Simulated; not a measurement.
# Graphite

Method: RPBE (PAW).

Settings: plane-wave cutoff 520 eV, 24×24×8 k mesh (along the axes of the cell as run), Fermi–Dirac smearing 0.05 eV, scalar-relativistic PAW data made under PBE.

Cell (relaxed at this level):

```yaml
crystal:
  lattice:
    - [1.23856, -2.14525, 0.00000]
    - [1.23856, 2.14525, 0.00000]
    - [0.00000, 0.00000, 9.74478]
  atoms:
    - { symbol: C, position: [0.00000, 0.00000, 0.25000] }
    - { symbol: C, position: [0.00000, 0.00000, 0.75000] }
    - { symbol: C, position: [0.33333, 0.66667, 0.25000] }
    - { symbol: C, position: [0.66667, 0.33333, 0.75000] }
```

- bulk modulus B0 = 1.63 GPa
- band gap = none

Measured, for comparison: bulk modulus 33.8 ± 0.3 GPa (room temperature, no zero-point or thermal correction, our sources range from 33.8 to 35.8; as tabulated in Ouyang et al. (2019), arXiv:1912.06187). Computed (rounded) less measured: bulk modulus -95 % (-95 % over the range).

Note: for a layered or molecular solid the relaxed cell lies over 5 % above the published volume, where the minimum can be shallow; the cell comes from a level without a dispersion term, which matters for the spacing of layers, chains or molecules; the bulk modulus comes from volumes at which shape and atoms were relaxed.

The computed numbers hold no vibrational or temperature effects.

The result took about 10 core-minutes (a rough figure).
